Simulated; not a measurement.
**C2H3NO2: one molecule under many settings**

How do the results and run time of C2H3NO2 respond when the settings are drawn wide?

Program: an electronic-structure code, Gaussian basis. Level of theory: the settings change from run to run. These are calculated values, not measurements.

### 1 The relaxed structure

The geometry comes from an earlier relaxation with PBE0-D4 in a triple-zeta def2 set; it is a stationary point, not always the lowest conformer.

8 atoms, charge 0, spin multiplicity 1.

Atoms are counted from 1 here; the program's logs count them from 0.

Bond lengths: N1–C2 1.291 Å, N1–H6 1.019 Å, N1–H7 1.011 Å, C2–C3 1.457 Å, C3–O4 1.344 Å, C3–O5 1.208 Å, O4–H8 0.968 Å. Angles: C2–N1–H6 125.2°, C2–N1–H7 119.8°, H6–N1–H7 114.9°, N1–C2–C3 115.7°, C2–C3–O4 113.1°, C2–C3–O5 123.2°, O4–C3–O5 123.5°, C3–O4–H8 106.3°.

### 2 r2SCAN50/def2-SVPD

Set apart from the defaults: atoms shaken by 0.15 Å, high accuracy.

Contents of in.yaml:

```yaml
crystal:
  periodic: [false, false, false]
  atoms:
    - {symbol: N, position_ang: [-0.393632, 1.599366, -0.575758]}
    - {symbol: C, position_ang: [0.436881, 0.649199, -0.729977]}
    - {symbol: C, position_ang: [0.643101, -0.675816, 0.171341]}
    - {symbol: O, position_ang: [-0.391310, -1.653749, -0.033945]}
    - {symbol: O, position_ang: [1.404293, -0.542593, 0.980438]}
    - {symbol: H, position_ang: [-0.949083, 1.083032, 0.637456]}
    - {symbol: H, position_ang: [-0.443308, 2.282021, -0.949331]}
    - {symbol: H, position_ang: [-0.272918, -2.344215, 0.400813]}
basis:
  gaussian: {orbitals: def2-SVPD}
hamiltonian: {xc: {name: r2SCAN50}}
accuracy: high
```

Launch:

```bash
$ dft run in.yaml --threads 2 --pin off --events-out ev --progress --plain --max-ram 4352MiB
```

The log of the run:

```text
Functional definition: r2SCAN50
  name "r2SCAN50"
  cite "Bursch, Neugebauer, Ehlert & Grimme, J. Chem. Phys. 156, 134105 (2022) doi:10.1063/5.0086040"
  cite "Furness, Kaplan, Ning, Perdew & Sun, J. Phys. Chem. Lett. 11, 8208 (2020) doi:10.1021/acs.jpclett.0c02405"
  cite "Furness, Kaplan, Ning, Perdew & Sun, J. Phys. Chem. Lett. 11, 9248 (2020) doi:10.1021/acs.jpclett.0c03077"
  parent r2scan
  parameter a = 0.5
  parameter k0 = 0.174
  parameter k1 = 0.065
  parameter a1 = 4.9479
  exchange = (1 - a)*r2scan_x(k0 = k0, k1 = k1, a1 = a1) + a*exact_x
  correlation = r2scan_c
2668 factors; integrals over basis functions are off by at most 3.1e-9 eV
mean field evaluation 1: about -7680.0804 eV, gradient 5.7e1 eV
mean field evaluation 2: about -7679.8442 eV, gradient 6.0e1 eV
mean field evaluation 4: about -7686.2005 eV, gradient 2.4e0 eV
mean field evaluation 8: about -7686.7227 eV, gradient 6.4e-1 eV
mean field evaluation 16: about -7686.7237 eV, gradient 5.6e-4 eV
mean field evaluation 32: about -7686.7237 eV, gradient 3.7e-8 eV
mean field -7686.72373201 eV, -282.4818869030 hartree, gradient 3.7e-8 eV, S^2 0.000000; 0 other end points of the search recorded, 0 dependent functions left out
reference -7686.72373261 eV, -282.4818869248 hartree; 19, 19 occupied and 111, 111 virtual orbitals, 2668 factors
Total energy: -7686.72373261 eV, -282.4818869248 hartree
```

Run time: 23 s. Hardware: 2 threads of Intel Xeon at 2.50GHz, shared host; peak memory 0.59 GiB.

### 3 CAM-B3LYP/STO-3G

This run has D3(BJ) dispersion.

Contents of in.yaml:

```yaml
crystal:
  periodic: [false, false, false]
  atoms:
    - {symbol: N, position_ang: [-0.352261, 1.404662, -0.401751]}
    - {symbol: C, position_ang: [0.398159, 0.417687, -0.760183]}
    - {symbol: C, position_ang: [0.483563, -0.687953, 0.185509]}
    - {symbol: O, position_ang: [-0.305726, -1.725023, -0.144026]}
    - {symbol: O, position_ang: [1.261560, -0.708244, 1.109831]}
    - {symbol: H, position_ang: [-0.895786, 1.447112, 0.459423]}
    - {symbol: H, position_ang: [-0.406126, 2.231563, -0.980602]}
    - {symbol: H, position_ang: [-0.091282, -2.437004, 0.476098]}
basis:
  gaussian: {orbitals: STO-3G}
hamiltonian: {xc: {name: CAM-B3LYP}, dispersion: d3bj}
output: {forces: true}
```

The command is unchanged.

The log of the run (excerpt; [...] marks lines left out):

```text
Functional definition: CAM-B3LYP
  name "CAM-B3LYP"
  cite "Yanai, Tew & Handy, Chem. Phys. Lett. 393, 51 (2004) doi:10.1016/j.cplett.2004.06.011"
  cite "Iikura, Tsuneda, Yanai & Hirao, J. Chem. Phys. 115, 3540 (2001) doi:10.1063/1.1383587"
  cite "Becke, Phys. Rev. A 38, 3098 (1988) doi:10.1103/PhysRevA.38.3098"
  cite "Lee, Yang & Parr, Phys. Rev. B 37, 785 (1988) doi:10.1103/PhysRevB.37.785"
  cite "Vosko, Wilk & Nusair, Can. J. Phys. 58, 1200 (1980) doi:10.1139/p80-159"
[...]
  # Exact exchange under (alpha + beta erf(omega r))/r, Becke's under what is left of 1/r.
[...]
399 factors; integrals over basis functions are off by at most 4.0e-5 eV
137 factors; integrals over basis functions are off by at most 1.5e-6 eV
[...]
mean field -7596.37755703 eV, -279.1617262111 hartree, gradient 2.6e-5 eV, S^2 0.000000; 0 other end points of the search recorded, 0 dependent functions left out
[...]
reference -7596.37763569 eV, -279.1617291018 hartree; 19, 19 occupied and 9, 9 virtual orbitals, 399 factors
Total energy: -7596.47314987 eV, -279.1652391834 hartree
Atom 0 at    -0.352261     1.404662    -0.401751 Å, force    -0.624319     0.439167     0.695202 eV/Å
Atom 1 at     0.398159     0.417687    -0.760183 Å, force     1.720814    -0.718428    -3.031727 eV/Å
Atom 2 at     0.483563    -0.687953     0.185509 Å, force    -0.773375     1.341447    -0.757160 eV/Å
Atom 3 at    -0.305726    -1.725023    -0.144026 Å, force    -3.062902    -0.719545    -3.170002 eV/Å
Atom 4 at     1.261560    -0.708244     1.109831 Å, force     3.214996    -0.267172     3.802296 eV/Å
Atom 5 at    -0.895786     1.447112     0.459423 Å, force    -1.079848     0.380859     1.332200 eV/Å
Atom 6 at    -0.406126     2.231563    -0.980602 Å, force    -0.225978     1.594585    -0.882905 eV/Å
Atom 7 at    -0.091282    -2.437004     0.476098 Å, force     0.830613    -2.050914     2.012096 eV/Å
Dipole moment:    -0.513863     0.319850     0.172029 e Å
```

Wall time 1.6 s (2 threads of Intel Xeon at 2.50GHz, shared host).

Largest force 4.986 eV/Å, dipole 3.02 D.

### 4 PBE-QIDH/STO-3G

Options: unrestricted orbitals.

Edit in.yaml of step 3 so:

```diff
@@ -13,3 +13,4 @@
   gaussian: {orbitals: STO-3G}
-hamiltonian: {xc: {name: CAM-B3LYP}, dispersion: d3bj}
+magnetization: {spin_polarized: true, initial_magnetization: 0}
+hamiltonian: {xc: {name: PBE-QIDH}}
 output: {forces: true}
```

Launched as before.

The log of the run (excerpt; [...] marks lines left out):

```text
Functional definition: PBE-QIDH
  name "PBE-QIDH"
  cite "Brémond, Sancho-García, Pérez-Jiménez & Adamo, J. Chem. Phys. 141, 031101 (2014) doi:10.1063/1.4890314"
  cite "Perdew, Burke & Ernzerhof, Phys. Rev. Lett. 77, 3865 (1996) doi:10.1103/PhysRevLett.77.3865"
[...]
399 factors; integrals over basis functions are off by at most 4.0e-5 eV
[...]
mean field -7583.08453219 eV, -278.6732165585 hartree, gradient 8.0e-6 eV, S^2 0.000000; 2 other end points of the search recorded, 0 dependent functions left out
5 core orbitals not correlated: weight in the atoms' cores, before any rotation towards them, 1.000 or more for the frozen orbitals, at most 0.000 for the correlated occupied ones
reference -7583.08453802 eV, -278.6732167729 hartree; 14, 14 occupied and 9, 9 virtual orbitals, 399 factors
second order -7.96637761 eV of doubles, -0.00000000 eV of singles
[...]
Total energy: -7585.73999722 eV, -278.7708030988 hartree
Atom 0 at    -0.352261     1.404662    -0.401751 Å, force    -0.622360     0.333387     0.800124 eV/Å
Atom 1 at     0.398159     0.417687    -0.760183 Å, force     1.569522    -0.342327    -3.170834 eV/Å
Atom 2 at     0.483563    -0.687953     0.185509 Å, force    -0.725855     1.002351    -0.389707 eV/Å
Atom 3 at    -0.305726    -1.725023    -0.144026 Å, force    -2.706627    -0.826286    -2.712373 eV/Å
Atom 4 at     1.261560    -0.708244     1.109831 Å, force     2.899468    -0.316913     3.479512 eV/Å
Atom 5 at    -0.895786     1.447112     0.459423 Å, force    -0.921711     0.396923     1.093367 eV/Å
Atom 6 at    -0.406126     2.231563    -0.980602 Å, force    -0.214449     1.354614    -0.749767 eV/Å
Atom 7 at    -0.091282    -2.437004     0.476098 Å, force     0.722013    -1.601750     1.649677 eV/Å
Dipole moment:    -0.507882     0.328803     0.184170 e Å
```

Wall time 5.5 s (2 threads of Intel Xeon at 2.50GHz, shared host).

Largest force 4.540 eV/Å, dipole 3.04 D, ⟨S²⟩ 0.000.

### 5 B2PLYP/6-31++G**

Options: a grid of angular degree 23, the search for lower states set to light.

Edit in.yaml of step 4 so:

```diff
@@ -12,5 +12,4 @@
 basis:
-  gaussian: {orbitals: STO-3G}
-magnetization: {spin_polarized: true, initial_magnetization: 0}
-hamiltonian: {xc: {name: PBE-QIDH}}
-output: {forces: true}
+  gaussian: {orbitals: "6-31++G**", final_grid: {core_spheres: 8, valence_spheres: 7, degree: 23}}
+hamiltonian: {xc: {name: B2PLYP}}
+scf: {lower_state_search: light}
```

Launched as before.

The log of the run (excerpt; [...] marks lines left out):

```text
Functional definition: B2PLYP
  name "B2PLYP"
  cite "Grimme, J. Chem. Phys. 124, 034108 (2006) doi:10.1063/1.2148954"
  cite "Becke, Phys. Rev. A 38, 3098 (1988) doi:10.1103/PhysRevA.38.3098"
  cite "Lee, Yang & Parr, Phys. Rev. B 37, 785 (1988) doi:10.1103/PhysRevB.37.785"
[...]
1012 factors; integrals over basis functions are off by at most 1.1e-3 eV
[...]
mean field -7691.47293960 eV, -282.6564170626 hartree, gradient 9.5e-6 eV, S^2 0.000000; 0 other end points of the search recorded, 0 dependent functions left out
5 core orbitals not correlated: weight in the atoms' cores, before any rotation towards them, 1.000 or more for the frozen orbitals, at most 0.000 for the correlated occupied ones
reference -7691.47313189 eV, -282.6564241291 hartree; 14, 14 occupied and 94, 94 virtual orbitals, 1012 factors
second order -26.28552505 eV of doubles, -0.00000000 eV of singles
Total energy: -7698.57022365 eV, -282.9172374407 hartree
```

It took 4.3 s on 2 threads of Intel Xeon at 2.50GHz, shared host.

### 6 rPW86-PBE/def2-SVPD

This run has D3(BJ) with three-body dispersion, high accuracy, the search for lower states set to off.

Edit in.yaml of step 5 so:

```diff
@@ -12,4 +12,6 @@
 basis:
-  gaussian: {orbitals: "6-31++G**", final_grid: {core_spheres: 8, valence_spheres: 7, degree: 23}}
-hamiltonian: {xc: {name: B2PLYP}}
-scf: {lower_state_search: light}
+  gaussian: {orbitals: def2-SVPD}
+hamiltonian: {xc: {name: rPW86-PBE}, dispersion: d3bjatm}
+accuracy: high
+scf: {lower_state_search: off}
+output: {forces: true}
```

Launched as before.

The log of the run (excerpt; [...] marks lines left out):

```text
Functional definition: rPW86-PBE
  name "rPW86-PBE"
  cite "Murray, Lee & Langreth, J. Chem. Theory Comput. 5, 2754 (2009) doi:10.1021/ct900365q"
  cite "Perdew, Burke & Ernzerhof, Phys. Rev. Lett. 77, 3865 (1996) doi:10.1103/PhysRevLett.77.3865"
  parent pbe
[...]
2668 factors; integrals over basis functions are off by at most 2.9e-9 eV
[...]
mean field -7715.32920703 eV, -283.5331187202 hartree, gradient 1.7e-8 eV, S^2 0.000000; 0 other end points of the search recorded, 0 dependent functions left out
[...]
reference -7715.32921968 eV, -283.5331191851 hartree; 19, 19 occupied and 111, 111 virtual orbitals, 2668 factors
Total energy: -7715.46120242 eV, -283.5379694615 hartree
Atom 0 at    -0.352261     1.404662    -0.401751 Å, force    -0.141157     0.350726    -0.079365 eV/Å
Atom 1 at     0.398159     0.417687    -0.760183 Å, force     0.465469    -0.529879    -0.273478 eV/Å
Atom 2 at     0.483563    -0.687953     0.185509 Å, force    -0.442159     0.540511    -1.061972 eV/Å
Atom 3 at    -0.305726    -1.725023    -0.144026 Å, force    -0.699428    -0.442471    -0.524401 eV/Å
Atom 4 at     1.261560    -0.708244     1.109831 Å, force     1.188675     0.013297     1.395744 eV/Å
Atom 5 at    -0.895786     1.447112     0.459423 Å, force    -0.347047     0.072793     0.460152 eV/Å
Atom 6 at    -0.406126     2.231563    -0.980602 Å, force    -0.077765     0.492568    -0.241956 eV/Å
Atom 7 at    -0.091282    -2.437004     0.476098 Å, force     0.053413    -0.497547     0.325277 eV/Å
Dipole moment:    -0.648131     0.390013     0.070095 e Å
Checks for a lower state left out: stability, starts, cluster_reference, orbital_swaps, neighbouring_geometries, increment
```

Wall time 21 s (2 threads of Intel Xeon at 2.50GHz, shared host).

Largest force 1.833 eV/Å, dipole 3.65 D.

### 7 PBE/aug-pcseg-2

Options: charge -1, multiplicity 2.

Edit in.yaml of step 6 so:

```diff
@@ -12,6 +12,6 @@
 basis:
-  gaussian: {orbitals: def2-SVPD}
-hamiltonian: {xc: {name: rPW86-PBE}, dispersion: d3bjatm}
-accuracy: high
-scf: {lower_state_search: off}
+  gaussian: {orbitals: aug-pcseg-2}
+total_charge: -1
+magnetization: {spin_polarized: true, initial_magnetization: 1}
+hamiltonian: {xc: {name: PBE}}
 output: {forces: true}
```

Launched as before.

The log of the run (excerpt; [...] marks lines left out):

```text
Functional definition: PBE
  name "PBE"
  cite "Perdew, Burke & Ernzerhof, Phys. Rev. Lett. 77, 3865 (1996) doi:10.1103/PhysRevLett.77.3865"
  parent pbe
[...]
1161 factors; their error is unknown
[...]
a density is far from that of the atoms, so the factors are made again for it
1895 factors; integrals over basis functions are off by at most 7.4e-4 eV
[...]
mean field -7700.14716245 eV, -282.9751888727 hartree, gradient 3.2e-6 eV, S^2 0.750373; 0 other end points of the search recorded, 0 dependent functions left out
[...]
reference -7700.14719955 eV, -282.9751902361 hartree; 20, 19 occupied and 279, 280 virtual orbitals, 1895 factors
Total energy: -7700.14719955 eV, -282.9751902361 hartree
Atom 0 at    -0.352261     1.404662    -0.401751 Å, force    -0.317824     0.472322    -0.102182 eV/Å
Atom 1 at     0.398159     0.417687    -0.760183 Å, force     0.552572    -1.123454    -0.297953 eV/Å
Atom 2 at     0.483563    -0.687953     0.185509 Å, force    -0.508858     1.336661    -1.262558 eV/Å
Atom 3 at    -0.305726    -1.725023    -0.144026 Å, force    -0.745612    -0.584303    -0.662724 eV/Å
Atom 4 at     1.261560    -0.708244     1.109831 Å, force     1.268190    -0.275275     1.597536 eV/Å
Atom 5 at    -0.895786     1.447112     0.459423 Å, force    -0.321488     0.127546     0.499731 eV/Å
Atom 6 at    -0.406126     2.231563    -0.980602 Å, force    -0.068580     0.592129    -0.186452 eV/Å
Atom 7 at    -0.091282    -2.437004     0.476098 Å, force     0.141600    -0.545626     0.414602 eV/Å
Dipole moment:     0.497687    -1.457615     0.160881 e Å
```

It took 2.7 min on 2 threads of Intel Xeon at 2.50GHz, shared host; peak memory 1.6 GiB.

Largest force 2.058 eV/Å, ⟨S²⟩ 0.750.

### 8 PBEsol/6-31++G**

Options: atoms shaken by 0.08 Å, finite nuclei, D3(BJ) with three-body dispersion.

Contents of in.yaml:

```yaml
crystal:
  periodic: [false, false, false]
  atoms:
    - {symbol: N, position_ang: [-0.308407, 1.324115, -0.395651]}
    - {symbol: C, position_ang: [0.514841, 0.476917, -0.753230]}
    - {symbol: C, position_ang: [0.607253, -0.658101, 0.175059]}
    - {symbol: O, position_ang: [-0.240677, -1.743940, -0.061008]}
    - {symbol: O, position_ang: [1.459735, -0.791648, 1.132698]}
    - {symbol: H, position_ang: [-0.912105, 1.436418, 0.479051]}
    - {symbol: H, position_ang: [-0.327748, 2.273158, -1.034951]}
    - {symbol: H, position_ang: [-0.151953, -2.364763, 0.476296]}
basis:
  gaussian: {orbitals: "6-31++G**", nuclear_model: gaussian}
hamiltonian: {xc: {name: PBEsol}, dispersion: d3bjatm}
```

The command is unchanged.

The log of the run:

```text
Functional definition: PBEsol
  name "PBEsol"
  cite "Perdew et al., Phys. Rev. Lett. 100, 136406 (2008) doi:10.1103/PhysRevLett.100.136406"
  cite "Perdew, Burke & Ernzerhof, Phys. Rev. Lett. 77, 3865 (1996) doi:10.1103/PhysRevLett.77.3865"
  parent pbesol
  exchange = pbesol_x
  correlation = pbesol_c
1074 factors; their error is unknown
mean field evaluation 1: about -7656.6607 eV, gradient 7.6e1 eV
mean field evaluation 2: about -7620.4975 eV, gradient 1.5e2 eV
mean field evaluation 4: about -7667.5633 eV, gradient 1.3e1 eV
mean field evaluation 8: about -7667.8961 eV, gradient 2.0e-1 eV
mean field evaluation 16: about -7667.8387 eV, gradient 2.5e-4 eV
mean field -7667.83865628 eV, -281.7878731705 hartree, gradient 4.9e-5 eV, S^2 0.000000; 0 other end points of the search recorded, 0 dependent functions left out
reference -7667.83872898 eV, -281.7878758421 hartree; 19, 19 occupied and 94, 94 virtual orbitals, 1074 factors
Total energy: -7667.88491706 eV, -281.7895732228 hartree
```

Wall time 2.3 s (2 threads of Intel Xeon at 2.50GHz, shared host).

### 9 HSE06/aug-cc-pVDZ

This run has charge -1, multiplicity 2.

Contents of in.yaml:

```yaml
crystal:
  periodic: [false, false, false]
  atoms:
    - {symbol: N, position_ang: [-0.352261, 1.404662, -0.401751]}
    - {symbol: C, position_ang: [0.398159, 0.417687, -0.760183]}
    - {symbol: C, position_ang: [0.483563, -0.687953, 0.185509]}
    - {symbol: O, position_ang: [-0.305726, -1.725023, -0.144026]}
    - {symbol: O, position_ang: [1.261560, -0.708244, 1.109831]}
    - {symbol: H, position_ang: [-0.895786, 1.447112, 0.459423]}
    - {symbol: H, position_ang: [-0.406126, 2.231563, -0.980602]}
    - {symbol: H, position_ang: [-0.091282, -2.437004, 0.476098]}
basis:
  gaussian: {orbitals: aug-cc-pVDZ}
total_charge: -1
magnetization: {spin_polarized: true, initial_magnetization: 1}
hamiltonian: {xc: {name: HSE06}}
output: {forces: true}
```

Same command.

The log of the run (excerpt; [...] marks lines left out):

```text
Functional definition: HSE06
  name "HSE06"
  cite "Heyd, Scuseria & Ernzerhof, J. Chem. Phys. 118, 8207 (2003) doi:10.1063/1.1564060"
  cite "Krukau, Vydrov, Izmaylov & Scuseria, J. Chem. Phys. 125, 224106 (2006) doi:10.1063/1.2404663"
  cite "Heyd & Scuseria, J. Chem. Phys. 120, 7274 (2004) doi:10.1063/1.1668634"
  cite "Ernzerhof & Perdew, J. Chem. Phys. 109, 3313 (1998) doi:10.1063/1.476928"
  cite "Perdew, Burke & Ernzerhof, Phys. Rev. Lett. 77, 3865 (1996) doi:10.1103/PhysRevLett.77.3865"
  parent pbe
[...]
  # The whole range is PBE's own exchange, as in plane waves. The composition of these papers is wPBEh.
[...]
1236 factors; their error is unknown
197 factors; integrals over basis functions are off by at most 4.4e-7 eV
[...]
mean field -7697.44294266 eV, -282.8758106287 hartree, gradient 8.8e-6 eV, S^2 0.750345; 8 other end points of the search recorded, 0 dependent functions left out
[...]
reference -7697.44298410 eV, -282.8758121514 hartree; 20, 19 occupied and 122, 123 virtual orbitals, 1236 factors
Total energy: -7697.44298410 eV, -282.8758121514 hartree
Atom 0 at    -0.352261     1.404662    -0.401751 Å, force    -0.008241     0.017893    -0.081615 eV/Å
Atom 1 at     0.398159     0.417687    -0.760183 Å, force     0.281096    -0.497250    -0.193921 eV/Å
Atom 2 at     0.483563    -0.687953     0.185509 Å, force    -0.532198     0.788165    -0.681785 eV/Å
Atom 3 at    -0.305726    -1.725023    -0.144026 Å, force    -0.258300    -0.438933    -0.234543 eV/Å
Atom 4 at     1.261560    -0.708244     1.109831 Å, force     0.825852    -0.292656     0.924871 eV/Å
Atom 5 at    -0.895786     1.447112     0.459423 Å, force    -0.258135     0.086151     0.338357 eV/Å
Atom 6 at    -0.406126     2.231563    -0.980602 Å, force    -0.084620     0.469671    -0.196075 eV/Å
Atom 7 at    -0.091282    -2.437004     0.476098 Å, force     0.034546    -0.133041     0.124711 eV/Å
Dipole moment:     0.539997    -1.517992     0.091003 e Å
```

Wall time 26 s (2 threads of Intel Xeon at 2.50GHz, shared host); peak memory 0.55 GiB.

Largest force 1.274 eV/Å, ⟨S²⟩ 0.750.

### 10 RPBE/6-31G

This run has charge -1, multiplicity 2, atoms shaken by 0.08 Å, density fitting with def2-universal-jkfit, D3(BJ) with three-body dispersion.

Contents of in.yaml:

```yaml
crystal:
  periodic: [false, false, false]
  atoms:
    - {symbol: N, position_ang: [-0.205923, 1.467934, -0.371373]}
    - {symbol: C, position_ang: [0.385743, 0.540753, -0.812033]}
    - {symbol: C, position_ang: [0.536309, -0.761466, 0.065540]}
    - {symbol: O, position_ang: [-0.300493, -1.659004, -0.217357]}
    - {symbol: O, position_ang: [1.196691, -0.692456, 1.110432]}
    - {symbol: H, position_ang: [-0.782826, 1.390395, 0.518908]}
    - {symbol: H, position_ang: [-0.306831, 2.272710, -1.124847]}
    - {symbol: H, position_ang: [-0.043384, -2.255354, 0.550415]}
basis:
  gaussian: {orbitals: 6-31G, fitting: {mean_field: def2-universal-jkfit}}
total_charge: -1
magnetization: {spin_polarized: true, initial_magnetization: 1}
hamiltonian: {xc: {name: RPBE}, dispersion: d3bjatm}
```

Launched as before.

The log of the run:

```text
Functional definition: RPBE
  name "RPBE"
  cite "Hammer, Hansen & Nørskov, Phys. Rev. B 59, 7413 (1999) doi:10.1103/PhysRevB.59.7413"
  cite "Perdew, Burke & Ernzerhof, Phys. Rev. Lett. 77, 3865 (1996) doi:10.1103/PhysRevLett.77.3865"
  parameter kappa = 0.804
  parameter beta = 0.06672455060314922
  exchange = rpbe_x(kappa = kappa, mu = beta*pi^2/3)
  correlation = pbe_c(beta = beta)
435 factors; integrals over basis functions are off by at most 3.6e-2 eV
mean field evaluation 1: about -7690.4234 eV, gradient 3.9e1 eV
mean field evaluation 2: about -7624.8949 eV, gradient 9.2e1 eV
mean field evaluation 4: about -7696.7350 eV, gradient 1.5e1 eV
mean field evaluation 8: about -7697.7232 eV, gradient 7.9e0 eV
mean field evaluation 16: about -7698.1370 eV, gradient 4.3e-2 eV
mean field evaluation 32: about -7698.1370 eV, gradient 9.2e-6 eV
mean field -7698.13700590 eV, -282.9013169821 hartree, gradient 9.2e-6 eV, S^2 0.754343; 6 other end points of the search recorded, 0 dependent functions left out
reference -7698.13702847 eV, -282.9013178116 hartree; 20, 19 occupied and 31, 32 virtual orbitals, 435 factors
Total energy: -7698.83803753 eV, -282.9270794193 hartree
```

It took 4.7 s on 2 threads of Intel Xeon at 2.50GHz, shared host.

⟨S²⟩ 0.754.

### 11 The runs in one table

```tsv
level	charge	multiplicity	geometry	functions	energy (eV)	time
r2SCAN50/def2-SVPD	0	1	shaken	130	-7686.724	23 s
CAM-B3LYP/STO-3G	0	1	relaxed	28	-7596.473	1.6 s
PBE-QIDH/STO-3G	0	1	relaxed	28	-7585.740	5.5 s
B2PLYP/6-31++G**	0	1	relaxed	113	-7698.570	4.3 s
rPW86-PBE/def2-SVPD	0	1	relaxed	130	-7715.461	21 s
PBE/aug-pcseg-2	-1	2	relaxed	299	-7700.147	2.7 min
PBEsol/6-31++G**	0	1	shaken	113	-7667.885	2.3 s
HSE06/aug-cc-pVDZ	-1	2	relaxed	142	-7697.443	26 s
RPBE/6-31G	-1	2	shaken	51	-7698.838	4.7 s
```

### 12 Results

| quantity | value |
| --- | --- |
| runs | 9 |
| quickest | CAM-B3LYP/STO-3G, 1.6 s |
| slowest | PBE/aug-pcseg-2, 2.7 min |
| spread of total energies, same state and geometry | 129.7 eV |
| dipole, same state and geometry | 3.02 to 3.65 D |

**Reading.** PBE/aug-pcseg-2 took 100 times as long as CAM-B3LYP/STO-3G. The jobs differ in tasks and options as well as level. Total energies at one charge and spin differ by 130 eV between levels, so only differences within one level mean anything. At the PBE0-D4/def2-TZVP geometry and in the same state, runs without warnings or point charges leave forces up to 4.99 eV/Å (CAM-B3LYP/STO-3G). At that geometry and state the dipole changes by 21 % between the lowest and highest value.
